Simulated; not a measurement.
# BNH (doublet): inputs that go wrong at distance B1–N2 = 3.354 Å

3 inputs are run for BNH (doublet) as typed; the log has to tell whether the result can be used and what must change.

Computed with an electronic-structure code, Gaussian basis. Level: the settings change from run to run.

24 further runs of the same task are left out: 5 for a known fault of the program, 16 that didn't finish, 3 set aside as unsound or not needed.

## 1. The system

The geometry derives from a PBE0/def2-TZVP stationary point (not a proven minimum). One bond is set to the value named and the two fragments are kept rigid.

3 atoms, charge 0, spin multiplicity 2.

Atoms are counted from 1 here; the program's logs count them from 0.

Bond lengths: N2–H3 0.993 Å.

## 2. Try 1

in.yaml

```yaml
crystal:
  periodic: [false, false, false]
  atoms:
    - {symbol: B, position_ang: [0.000000, 0.000000, 2.566880]}
    - {symbol: N, position_ang: [0.000000, 0.000000, -0.787120]}
    - {symbol: H, position_ang: [0.000000, 0.000000, -1.779759]}
basis:
  gaussian: {orbitals: "6-31G*"}
magnetization: {spin_polarized: false, initial_magnetization: 1}
correlation: {method: fic_mrcisd_q, electrons: outside_noble_gas, active_space: {window: {electrons: 2, orbitals: 200}}}
```

Command:

```
dft run in.yaml --threads 1 --pin off --events-out ev --progress --plain --max-ram 2393MiB
```

Log:

```text
Functional definition: HF
  name "HF"
  cite "Fock, Z. Phys. 61, 126 (1930) doi:10.1007/BF01340294"
  parent pbe
  exchange = exact_x
  correlation = 0
307 factors; integrals over basis functions are off by at most 8.4e-4 eV
mean field evaluation 1: about -2154.7624 eV, gradient 3.0e1 eV
mean field evaluation 2: about -2154.7626 eV, gradient 3.0e1 eV
mean field evaluation 4: about -2158.9427 eV, gradient 1.6e1 eV
mean field evaluation 8: about -2159.7510 eV, gradient 3.1e-1 eV
mean field evaluation 16: about -2159.7550 eV, gradient 1.5e-1 eV
mean field evaluation 32: about -2157.8944 eV, gradient 1.5e0 eV
mean field evaluation 64: about -2159.7509 eV, gradient 1.9e-6 eV
mean field evaluation 96: about -2159.2891 eV, gradient 5.6e0 eV
mean field evaluation 128: about -2159.7752 eV, gradient 6.9e-3 eV
mean field evaluation 160: about -2159.7496 eV, gradient 4.3e-1 eV
mean field evaluation 192: about -2159.7493 eV, gradient 3.3e-1 eV
mean field evaluation 224: about -2159.7748 eV, gradient 1.2e-1 eV
mean field -2159.77521649 eV, -79.3702752580 hartree, gradient 6.8e-7 eV, S^2 0.750000; 20 other end points of the search recorded, 0 dependent functions left out
reference -2159.77521649 eV, -79.3702752580 hartree; 7, 6 occupied and 25, 26 virtual orbitals, 307 factors
Error: 2 electrons in 200 orbitals form no window around the highest filled level of the reference
```

Run time: 0.45 s. Hardware: 1 thread of Arm Neoverse V2, shared host.

**Diagnosis.** The run stopped with an error. The active window can't be built from these electrons and orbitals. Fix: choose counts that fit the spin, the electrons and the basis.

## 3. Try 2

in.yaml

```yaml
crystal:
  periodic: [false, false, false]
  atoms:
    - {symbol: B, position_ang: [0.000000, 0.000000, 2.566880]}
    - {symbol: N, position_ang: [0.000000, 0.000000, -0.787120]}
    - {symbol: H, position_ang: [0.000000, 0.000000, -1.779759]}
basis:
  gaussian: {orbitals: aug-cc-pVTZ}
magnetization: {spin_polarized: false, initial_magnetization: 1}
correlation: {method: ccsdtq, electrons: all}
scf: {lower_state_search: off}
```

Same command.

Log:

```text
Functional definition: HF
  name "HF"
  cite "Fock, Z. Phys. 61, 126 (1930) doi:10.1007/BF01340294"
  parent pbe
  exchange = exact_x
  correlation = 0
these checks for a lower state are left out or cut short: stability, starts, cluster_reference, orbital_swaps, neighbouring_geometries, increment
1311 factors; integrals over basis functions are off by at most 2.5e-7 eV
mean field evaluation 1: about -2155.9568 eV, gradient 3.1e1 eV
mean field evaluation 2: about -2155.9568 eV, gradient 3.1e1 eV
mean field evaluation 4: about -2159.5571 eV, gradient 1.7e1 eV
mean field evaluation 8: about -2160.7166 eV, gradient 4.8e-1 eV
mean field evaluation 16: about -2160.7171 eV, gradient 1.1e-5 eV
mean field -2160.71714530 eV, -79.4048905031 hartree, gradient 2.4e-6 eV, S^2 0.750000; 0 other end points of the search recorded, 0 dependent functions left out
reference -2160.71714530 eV, -79.4048905031 hartree; 7, 6 occupied and 108, 109 virtual orbitals, 1311 factors
Error: with its amplitudes the run needs 389.65 GiB of memory by its plan, which may be too low or too high, and 2.33 GiB are given
refused for memory
```

It took 2.4 s on 1 thread of Arm Neoverse V2, shared host.

**Diagnosis.** The run was refused for memory. The method is too large for the memory allowed. Fix: freeze cores, shrink the basis or take a lower level.

## 4. Try 3

in.yaml

```yaml
crystal:
  periodic: [false, false, false]
  atoms:
    - {symbol: B, position_ang: [0.000000, 0.000000, 2.566880]}
    - {symbol: N, position_ang: [0.000000, 0.000000, -0.787120]}
    - {symbol: H, position_ang: [0.000000, 0.000000, -1.779759]}
basis:
  gaussian: {orbitals: cc-pVDZ}
correlation: {active_space: {window: {electrons: 3, orbitals: 3}}}
accuracy: high
scf: {lower_state_search: light}
magnetization: {spin_polarized: true, initial_magnetization: 1}
```

The command is unchanged.

Log:

```text
Error: invalid value for `correlation.active_space`: it starts from restricted Hartree–Fock orbitals; set hamiltonian.xc: hf without magnetization.spin_polarized
```

Run time: 0.03 s. Hardware: 1 thread of Arm Neoverse V2, shared host.

Diagnosis: The run was refused. An active space is asked on unrestricted orbitals. Fix: drop spin_polarized: true.

## 5. Summary

```
try                       level                ended                                                               cause    time
  1      MRCISD+Q(2,200)/6-31G*  stopped by an error  the active window can't be built from these electrons and orbitals  0.45 s
  2  CCSDTQ on ROHF/aug-cc-pVTZ        out of memory                      the method is too large for the memory allowed   2.4 s
  3         CASSCF(3,3)/cc-pVDZ              refused                   an active space is asked on unrestricted orbitals  0.03 s
```

1 stopped by an error, 1 out of memory, 1 refused.
